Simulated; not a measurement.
According to DFT-LDA with PAW potentials, Mg in the hcp (Mg type) structure (P6_3/mmc) relaxes to a = 3.147 Å, c = 5.038 Å. Mg has 12 nearest neighbours from 3.11 Å (anticuboctahedral).

Electronic character: metallic (no gap).

An equation-of-state fit gives a bulk modulus of 39.6 GPa. The relaxed-ion elastic constants in GPa are C11 = 66.8, C12 = 27.9, C13 = 23.5, C33 = 75.7, C44 = 20.2. The elastic constants imply a Debye temperature near 398 K. The highest mode at Γ lies at 7.84 THz.

Measured, for comparison: V (Å³/atom) 22.65 [static lattice; 0 K; as given in K. Lejaeghere, V. Van Speybroeck, G. Van Oost et al., Critical reviews in solid state and materials sciences (2013), arXiv:1204.2733] against 21.60; B₀ (GPa) 38.6 [static lattice; 0 K; as given in K. Lejaeghere, V. Van Speybroeck, G. Van Oost et al., Critical reviews in solid state and materials sciences (2013), arXiv:1204.2733] against 39.6; C11 (GPa) 63.5 [0 K or low temperature; 0 K; as given in arXiv:2305.03577] against 66.8. The calculation is for a static lattice.

The LDA relaxation kept the symmetry of its start; of distortions, only those at the zone centre were tested. As this level gives no gap, shear constants depend on the k-mesh and smearing (Fermi–Dirac, 0.1 eV here). As this level gives no gap, phonon frequencies hold no LO–TO term and depend on the k-mesh and smearing (Fermi–Dirac, 0.1 eV here). Axis ratios of metals converge slowly with the k-mesh, so a and c are less sure than the volume. On the denser mesh and wider smearing of the elastic run this cell carries a stress of 0.5 GPa.

Potentials: the earlier of the program's two PAW sets. The files were generated under PBE; for other functionals the program regenerates the frozen cores, and for LDA and PBEsol the local potential too.
